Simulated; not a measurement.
# SiH3+ (triplet): one geometry, many settings at distance Si1–H2 = 1.492 Å

What do other methods and options give for SiH3+ (triplet) at this geometry, and how long do they take?

Program: an electronic-structure code, Gaussian basis. Level of theory: the settings change from run to run. These are calculated values, not measurements.

15 further runs of the same task are left out: 11 that didn't finish, 4 set aside as unsound or not needed.

## Step 1: What is computed

The geometry derives from a PBE0/def2-TZVP stationary point (not a proven minimum). One bond is set to the value named and the two fragments are kept rigid.

4 atoms, charge 1, spin multiplicity 3.

Atoms are counted from 1 here; the program's logs count them from 0.

Bond lengths: Si1–H2 1.492 Å, Si1–H3 1.694 Å, Si1–H4 1.694 Å. Angles: H2–Si1–H3 105.3°, H2–Si1–H4 105.3°, H3–Si1–H4 30.1°.

## Step 2: CCSD/def2-TZVP

Input file in.yaml:

```yaml
crystal:
  periodic: [false, false, false]
  atoms:
    - {symbol: Si, position_ang: [0.000000, 0.067650, -0.078712]}
    - {symbol: H, position_ang: [0.000000, -1.225497, -0.823444]}
    - {symbol: H, position_ang: [0.439321, -0.329762, 1.508342]}
    - {symbol: H, position_ang: [-0.439321, -0.329762, 1.508342]}
basis:
  gaussian: {orbitals: def2-TZVP}
total_charge: 1
magnetization: {spin_polarized: false, initial_magnetization: 2}
hamiltonian: {xc: {name: B3LYP}}
correlation: {method: ccsd, electrons: all}
output: {forces: true}
```

Run with:

```bash
$ dft run in.yaml --threads 1 --pin off --events-out ev --progress --plain --max-ram 2393MiB
```

The program printed:

```text
Functional definition: B3LYP
  name "B3LYP"
  cite "Stephens, Devlin, Chabalowski & Frisch, J. Phys. Chem. 98, 11623 (1994) doi:10.1021/j100096a001"
  cite "Becke, Phys. Rev. A 38, 3098 (1988) doi:10.1103/PhysRevA.38.3098"
  cite "Lee, Yang & Parr, Phys. Rev. B 37, 785 (1988) doi:10.1103/PhysRevB.37.785"
  cite "Vosko, Wilk & Nusair, Can. J. Phys. 58, 1200 (1980) doi:10.1139/p80-159"
  parameter a0 = 0.2
  parameter ax = 0.72
  parameter ac = 0.81
  exchange = (1 - a0 - ax)*slater_x + ax*b88_x + a0*exact_x
  correlation = (1 - ac)*vwn_rpa_c + ac*lyp_c
367 factors; integrals over basis functions are off by at most 9.8e-4 eV
mean field evaluation 1: about -7913.6753 eV, gradient 1.3e1 eV
mean field evaluation 2: about -7913.6736 eV, gradient 1.3e1 eV
mean field evaluation 4: about -7914.4450 eV, gradient 1.5e0 eV
mean field evaluation 8: about -7914.4570 eV, gradient 6.1e-2 eV
mean field evaluation 16: about -7914.4571 eV, gradient 1.7e-5 eV
mean field -7914.45709936 eV, -290.8509337898 hartree, gradient 2.1e-6 eV, S^2 2.000000; 0 other end points of the search recorded, 0 dependent functions left out
reference -7897.84526266 eV, -290.2404600508 hartree; 9, 7 occupied and 46, 48 virtual orbitals, 367 factors
second order -5.37294980 eV of doubles, -0.29467604 eV of singles
cycle   1  -6.02134055 eV  change   -3.5e-1 eV  update   4.6e-2
cycle   2  -6.18172638 eV  change   -1.6e-1 eV  update   1.5e-2
cycle   3  -6.18407557 eV  change   -2.3e-3 eV  update   4.0e-3
cycle   4  -6.18477782 eV  change   -7.0e-4 eV  update   1.6e-3
cycle   5  -6.18468286 eV  change    9.5e-5 eV  update   5.4e-4
cycle   6  -6.18452946 eV  change    1.5e-4 eV  update   1.9e-4
cycle   7  -6.18459815 eV  change   -6.9e-5 eV  update   8.6e-5
cycle   8  -6.18458818 eV  change    1.0e-5 eV  update   3.3e-5
cycle   9  -6.18458096 eV  change    7.2e-6 eV  update   1.0e-5
cycle  10  -6.18458437 eV  change   -3.4e-6 eV  update   3.5e-6
cycle  11  -6.18458346 eV  change    9.2e-7 eV  update   1.3e-6
the calculation of the forces begins
mean field evaluation 32: about -7897.8453 eV, gradient 1.9e1 eV
Total energy: -7904.02984611 eV, -290.4677393008 hartree
Atom 0 at     0.000000     0.067650    -0.078712 Å, force    -0.000000    -0.160799    -0.146583 eV/Å
Atom 1 at     0.000000    -1.225497    -0.823444 Å, force    -0.000000     0.172452     0.098992 eV/Å
Atom 2 at     0.439321    -0.329762     1.508342 Å, force    -0.366797    -0.005826     0.023795 eV/Å
Atom 3 at    -0.439321    -0.329762     1.508342 Å, force     0.366797    -0.005826     0.023796 eV/Å
Dipole moment:     0.000000    -0.046345     0.253636 e Å
```

Wall time 6 s (1 thread of AMD EPYC 7R43, shared host).

From the report: correlation -6.1846 eV; T1 0.014; largest double amplitude 0.04. The orbitals are Kohn-Sham ones, so correlation energy and T1 don't compare with those on Hartree-Fock orbitals.

## Step 3: HF/6-31G

Input file in.yaml:

```yaml
crystal:
  periodic: [false, false, false]
  atoms:
    - {symbol: Si, position_ang: [0.000000, 0.067650, -0.078712]}
    - {symbol: H, position_ang: [0.000000, -1.225497, -0.823444]}
    - {symbol: H, position_ang: [0.439321, -0.329762, 1.508342]}
    - {symbol: H, position_ang: [-0.439321, -0.329762, 1.508342]}
basis:
  gaussian: {orbitals: 6-31G}
total_charge: 1
magnetization: {spin_polarized: true, initial_magnetization: 2}
hamiltonian: {xc: hf}
output: {orbitals: {seedname: orbitals}}
```

The command is unchanged.

The program printed:

```text
Functional definition: HF
  name "HF"
  cite "Fock, Z. Phys. 61, 126 (1930) doi:10.1007/BF01340294"
  parent pbe
  exchange = exact_x
  correlation = 0
236 factors; integrals over basis functions are off by at most 8.3e-4 eV
mean field evaluation 1: about -7895.7084 eV, gradient 6.0e0 eV
mean field evaluation 2: about -7895.7131 eV, gradient 6.1e0 eV
mean field evaluation 4: about -7896.2824 eV, gradient 8.0e-1 eV
mean field evaluation 8: about -7896.3073 eV, gradient 1.1e-2 eV
mean field -7896.30726254 eV, -290.1839395891 hartree, gradient 4.0e-5 eV, S^2 2.001651; 0 other end points of the search recorded, 0 dependent functions left out
reference -7896.30726254 eV, -290.1839395891 hartree; 9, 7 occupied and 10, 12 virtual orbitals, 236 factors
Total energy: -7896.30726254 eV, -290.1839395891 hartree
```

Run time: 0.12 s. Hardware: 1 thread of AMD EPYC 7R43, shared host.

From the report: ⟨S²⟩ of the determinant 2.002 (pure triplet: 2.00).

## Step 4: CCSDT/cc-pVDZ

in.yaml: that of step 3 with these lines changed.

```diff
@@ -8,6 +8,7 @@
 basis:
-  gaussian: {orbitals: 6-31G}
+  gaussian: {orbitals: cc-pVDZ}
 total_charge: 1
-magnetization: {spin_polarized: true, initial_magnetization: 2}
-hamiltonian: {xc: hf}
-output: {orbitals: {seedname: orbitals}}
+magnetization: {spin_polarized: false, initial_magnetization: 2}
+hamiltonian: {xc: {name: PBE}, pseudopotentials: {relativity: scalar}}
+correlation: {method: ccsdt, electrons: outside_noble_gas, diis_vectors: 1}
+scf: {lower_state_search: off}
```

Same command.

The program printed:

```text
Functional definition: PBE
  name "PBE"
  cite "Perdew, Burke & Ernzerhof, Phys. Rev. Lett. 77, 3865 (1996) doi:10.1103/PhysRevLett.77.3865"
  parent pbe
  parameter kappa = 0.804
  parameter beta = 0.06672455060314922
  exchange = pbe_x(kappa = kappa, mu = beta*pi^2/3)
  correlation = pbe_c(beta = beta)
these checks for a lower state are left out or cut short: stability, starts, cluster_reference, orbital_swaps, neighbouring_geometries, increment
621 factors; integrals over basis functions are off by at most 1.6e-7 eV
mean field evaluation 1: about -7923.2047 eV, gradient 1.2e1 eV
mean field evaluation 2: about -7923.2010 eV, gradient 1.2e1 eV
mean field evaluation 4: about -7924.0575 eV, gradient 2.5e0 eV
mean field evaluation 8: about -7924.1007 eV, gradient 5.1e-2 eV
mean field evaluation 16: about -7924.1007 eV, gradient 1.7e-6 eV
mean field -7924.10070272 eV, -291.2053296765 hartree, gradient 1.7e-6 eV, S^2 2.000000; 0 other end points of the search recorded, 0 dependent functions left out
5 core orbitals not correlated: weight in the atoms' cores, before any rotation towards them, 1.000 or more for the frozen orbitals, at most 0.000 for the correlated occupied ones
reference -7912.39639099 eV, -290.7752041540 hartree; 4, 2 occupied and 24, 26 virtual orbitals, 621 factors
second order -2.24734065 eV of doubles, -0.18279067 eV of singles
cycle   1  -2.85649268 eV  change   -4.3e-1 eV  update   5.1e-2
cycle   2  -3.07277328 eV  change   -2.2e-1 eV  update   2.1e-2
cycle   3  -3.07911716 eV  change   -6.3e-3 eV  update   5.8e-3
cycle   4  -3.08631789 eV  change   -7.2e-3 eV  update   2.8e-3
cycle   5  -3.08651377 eV  change   -2.0e-4 eV  update   1.3e-3
cycle   6  -3.08714822 eV  change   -6.3e-4 eV  update   5.8e-4
cycle   7  -3.08680237 eV  change    3.5e-4 eV  update   3.2e-4
cycle   8  -3.08686317 eV  change   -6.1e-5 eV  update   1.6e-4
cycle   9  -3.08677068 eV  change    9.2e-5 eV  update   8.1e-5
cycle  10  -3.08679724 eV  change   -2.7e-5 eV  update   3.8e-5
cycle  11  -3.08678178 eV  change    1.5e-5 eV  update   2.2e-5
cycle  12  -3.08678909 eV  change   -7.3e-6 eV  update   1.2e-5
cycle  13  -3.08678510 eV  change    4.0e-6 eV  update   7.3e-6
cycle  14  -3.08678777 eV  change   -2.7e-6 eV  update   3.8e-6
cycle  15  -3.08678687 eV  change    9.0e-7 eV  update   2.1e-6
cycle  16  -3.08678761 eV  change   -7.4e-7 eV  update   1.2e-6
cycle  17  -3.08678746 eV  change    1.5e-7 eV  update   7.5e-7
cycle  18  -3.08678770 eV  change   -2.3e-7 eV  update   4.3e-7
Total energy: -7915.48317869 eV, -290.8886415096 hartree
Relativity: scalar
Checks for a lower state left out: stability, starts, cluster_reference, orbital_swaps, neighbouring_geometries, increment
```

Run time: 1.6 s. Hardware: 1 thread of AMD EPYC 7R43, shared host.

From the report: correlation -3.0868 eV; T1 0.025; largest double amplitude 0.05. The orbitals are Kohn-Sham ones, so correlation energy and T1 don't compare with those on Hartree-Fock orbitals.

## Step 5: CCSDT on UHF/cc-pVDZ

Input file in.yaml:

```yaml
crystal:
  periodic: [false, false, false]
  atoms:
    - {symbol: Si, position_ang: [0.000000, 0.067650, -0.078712]}
    - {symbol: H, position_ang: [0.000000, -1.225497, -0.823444]}
    - {symbol: H, position_ang: [0.439321, -0.329762, 1.508342]}
    - {symbol: H, position_ang: [-0.439321, -0.329762, 1.508342]}
basis:
  gaussian: {orbitals: cc-pVDZ}
total_charge: 1
magnetization: {spin_polarized: true, initial_magnetization: 2}
correlation: {method: ccsdt, electrons: outside_noble_gas}
accuracy: high
scf: {lower_state_search: full}
output: {forces: true}
```

The command is unchanged.

The program printed:

```text
Functional definition: HF
  name "HF"
  cite "Fock, Z. Phys. 61, 126 (1930) doi:10.1007/BF01340294"
  parent pbe
  exchange = exact_x
  correlation = 0
696 factors; integrals over basis functions are off by at most 3.2e-9 eV
mean field evaluation 1: about -7897.1825 eV, gradient 7.2e0 eV
mean field evaluation 2: about -7897.1949 eV, gradient 7.2e0 eV
mean field evaluation 4: about -7897.9715 eV, gradient 7.8e-1 eV
mean field evaluation 8: about -7897.9934 eV, gradient 1.9e-3 eV
mean field evaluation 16: about -7897.1823 eV, gradient 7.2e0 eV
mean field evaluation 32: about -7893.8283 eV, gradient 3.2e-2 eV
mean field evaluation 64: about -7897.9934 eV, gradient 1.7e-8 eV
mean field -7897.99344392 eV, -290.2459056117 hartree, gradient 1.7e-8 eV, S^2 2.005420; 3 other end points of the search recorded, 0 dependent functions left out
5 core orbitals not correlated: weight in the atoms' cores, before any rotation towards them, 1.000 or more for the frozen orbitals, at most 0.000 for the correlated occupied ones
reference -7897.99344392 eV, -290.2459056117 hartree; 4, 2 occupied and 24, 26 virtual orbitals, 696 factors
second order -2.07379534 eV of doubles, -0.00000000 eV of singles
cycle   1  -2.52110759 eV  change   -4.5e-1 eV  update   5.6e-2
cycle   2  -2.76809404 eV  change   -2.5e-1 eV  update   2.6e-2
cycle   3  -2.78693879 eV  change   -1.9e-2 eV  update   9.2e-3
cycle   4  -2.79259134 eV  change   -5.7e-3 eV  update   4.3e-3
cycle   5  -2.79144233 eV  change    1.1e-3 eV  update   1.8e-3
cycle   6  -2.79166049 eV  change   -2.2e-4 eV  update   5.7e-4
cycle   7  -2.79202480 eV  change   -3.6e-4 eV  update   2.3e-4
cycle   8  -2.79200059 eV  change    2.4e-5 eV  update   1.0e-4
cycle   9  -2.79194224 eV  change    5.8e-5 eV  update   4.0e-5
cycle  10  -2.79195950 eV  change   -1.7e-5 eV  update   1.4e-5
cycle  11  -2.79196417 eV  change   -4.7e-6 eV  update   5.8e-6
cycle  12  -2.79196386 eV  change    3.1e-7 eV  update   2.3e-6
cycle  13  -2.79196193 eV  change    1.9e-6 eV  update   9.9e-7
cycle  14  -2.79196120 eV  change    7.3e-7 eV  update   3.6e-7
cycle  15  -2.79196130 eV  change   -1.0e-7 eV  update   1.4e-7
cycle  16  -2.79196139 eV  change   -9.0e-8 eV  update   6.3e-8
cycle  17  -2.79196144 eV  change   -5.0e-8 eV  update   3.2e-8
cycle  18  -2.79196144 eV  change   4.5e-10 eV  update   1.9e-8
cycle  19  -2.79196142 eV  change    2.2e-8 eV  update   1.8e-8
cycle  20  -2.79196141 eV  change    9.0e-9 eV  update   8.1e-9
cycle  21  -2.79196140 eV  change    7.3e-9 eV  update   3.3e-9
cycle  22  -2.79196140 eV  change    2.1e-9 eV  update   1.3e-9
cycle  23  -2.79196140 eV  change   1.1e-10 eV  update  4.5e-10
the calculation of the forces begins
Total energy: -7900.78540532 eV, -290.3485083008 hartree
Atom 0 at     0.000000     0.067650    -0.078712 Å, force     0.000000     0.183232    -0.348156 eV/Å
Atom 1 at     0.000000    -1.225497    -0.823444 Å, force     0.000000    -0.084579    -0.049996 eV/Å
Atom 2 at     0.439321    -0.329762     1.508342 Å, force    -0.141537    -0.049326     0.199076 eV/Å
Atom 3 at    -0.439321    -0.329762     1.508342 Å, force     0.141537    -0.049326     0.199076 eV/Å
Dipole moment:     0.000000    -0.052319     0.260600 e Å
```

Wall time 9.5 s (1 thread of AMD EPYC 7R43, shared host).

From the report: ⟨S²⟩ of the determinant 2.005 (pure triplet: 2.00); correlation -2.7920 eV; T1 0.018; largest double amplitude 0.05.

## Step 6: CCSDTQ/STO-3G

in.yaml: that of step 5 with these lines changed.

```diff
@@ -8,8 +8,6 @@
 basis:
-  gaussian: {orbitals: cc-pVDZ}
+  gaussian: {orbitals: STO-3G, fitting: {mean_field: def2-universal-jkfit}}
 total_charge: 1
 magnetization: {spin_polarized: true, initial_magnetization: 2}
-correlation: {method: ccsdt, electrons: outside_noble_gas}
-accuracy: high
-scf: {lower_state_search: full}
-output: {forces: true}
+hamiltonian: {xc: {name: B3LYP}}
+correlation: {method: ccsdtq, electrons: valence}
```

The command is unchanged.

The program printed:

```text
Functional definition: B3LYP
  name "B3LYP"
  cite "Stephens, Devlin, Chabalowski & Frisch, J. Phys. Chem. 98, 11623 (1994) doi:10.1021/j100096a001"
  cite "Becke, Phys. Rev. A 38, 3098 (1988) doi:10.1103/PhysRevA.38.3098"
  cite "Lee, Yang & Parr, Phys. Rev. B 37, 785 (1988) doi:10.1103/PhysRevB.37.785"
  cite "Vosko, Wilk & Nusair, Can. J. Phys. 58, 1200 (1980) doi:10.1139/p80-159"
  parameter a0 = 0.2
  parameter ax = 0.72
  parameter ac = 0.81
  exchange = (1 - a0 - ax)*slater_x + ax*b88_x + a0*exact_x
  correlation = (1 - ac)*vwn_rpa_c + ac*lyp_c
182 factors; integrals over basis functions are off by at most 7.5e-3 eV
mean field evaluation 1: about -7822.3898 eV, gradient 4.4e0 eV
mean field evaluation 2: about -7822.3888 eV, gradient 4.4e0 eV
mean field evaluation 4: about -7822.6092 eV, gradient 2.9e-1 eV
mean field evaluation 8: about -7822.6111 eV, gradient 5.5e-3 eV
mean field -7822.61109270 eV, -287.4756553006 hartree, gradient 4.6e-6 eV, S^2 2.000803; 0 other end points of the search recorded, 0 dependent functions left out
5 core orbitals not correlated: weight in the atoms' cores, before any rotation towards them, 0.999 or more for the frozen orbitals, at most 0.000 for the correlated occupied ones
reference -7807.73804408 eV, -286.9290808451 hartree; 4, 2 occupied and 3, 5 virtual orbitals, 182 factors
second order -0.92388745 eV of doubles, -0.07663907 eV of singles
cycle   1  -1.32937709 eV  change   -3.3e-1 eV  update   5.1e-2
cycle   2  -1.52857260 eV  change   -2.0e-1 eV  update   2.2e-2
cycle   3  -1.53971737 eV  change   -1.1e-2 eV  update   4.5e-3
cycle   4  -1.54061048 eV  change   -8.9e-4 eV  update   1.1e-3
cycle   5  -1.54017943 eV  change    4.3e-4 eV  update   3.7e-4
cycle   6  -1.54050029 eV  change   -3.2e-4 eV  update   1.3e-4
cycle   7  -1.54049283 eV  change    7.5e-6 eV  update   3.9e-5
cycle   8  -1.54046932 eV  change    2.4e-5 eV  update   1.5e-5
cycle   9  -1.54048241 eV  change   -1.3e-5 eV  update   5.1e-6
cycle  10  -1.54047868 eV  change    3.7e-6 eV  update   1.7e-6
cycle  11  -1.54047861 eV  change    6.7e-8 eV  update   4.9e-7
Total energy: -7809.27852269 eV, -286.9856923898 hartree
```

It took 4.2 s on 1 thread of AMD EPYC 7R43, shared host.

From the report: ⟨S²⟩ of the determinant 2.001 (pure triplet: 2.00); correlation -1.5405 eV; T1 0.025; largest double amplitude 0.07. The orbitals are Kohn-Sham ones, so correlation energy and T1 don't compare with those on Hartree-Fock orbitals.

## Step 7: The runs in one table

Where basis and cores are those of an earlier FCI/cc-pVDZ run (-7900.7863 eV), and the state is the same kind, the miss against it is given.

```csv
level,correlated,functions,energy (eV),from FCI (meV),time
CCSD/def2-TZVP (on B3LYP orbitals),all,55,-7904.0298,,6 s
HF/6-31G,,19,-7896.3073,,0.12 s
"CCSDT/cc-pVDZ (on PBE orbitals, relativity set)",outside noble gas,33,-7915.4832,,1.6 s
CCSDT on UHF/cc-pVDZ,outside noble gas,33,-7900.7854,0.9,9.5 s
CCSDTQ/STO-3G (on B3LYP orbitals),valence,12,-7809.2785,,4.2 s
```

## Step 8: Results

| quantity | value |
| --- | --- |
| runs | 5 |
| quickest | HF/6-31G, 0.12 s |
| slowest | CCSDT on UHF/cc-pVDZ, 9.5 s |

**Reading.** Total energies in different bases, with other cores or another treatment of relativity can't be set against each other. CCSDT on UHF/cc-pVDZ took 79 times as long as HF/6-31G; the jobs differ in more than the method.
